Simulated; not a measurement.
According to plane-wave PAW HSE06, BaS in the rock salt structure (Fm-3m) relaxes to a = 6.408 Å. Ba has 6 nearest neighbours from 3.20 Å (octahedral); S has 6 nearest neighbours from 3.20 Å (octahedral).

The Kohn–Sham gap is 3.13 eV (indirect). The valence maximum lies at Γ and the conduction minimum at X (3 equivalent valleys).

An equation-of-state fit gives a bulk modulus of 44.1 GPa. Bader charges are Ba +1.47, S -1.47 e.

Measured, for comparison: gap (eV) 3.88 [optical gap; below room temperature; 113 K; as given in M J Lucero, T M Henderson, G E Scuseria, Journal of Physics Condensed Matter (2012), arXiv:1111.4515] against 3.13 (no spin–orbit coupling); a (Å) 6.389 [room temperature; as given in M J Lucero, T M Henderson, G E Scuseria, Journal of Physics Condensed Matter (2012), arXiv:1111.4515] against 6.408. The calculation is for a static lattice.

The cell was relaxed with HSE06 under the symmetry of its start. The hybrid was solved on a coarse mesh, the path and, where they were found, the r²SCAN edge points; its band edges are the extreme levels among these. Spin–orbit coupling is left out wherever it is not named.

Potentials: the later of the program's two PAW sets.
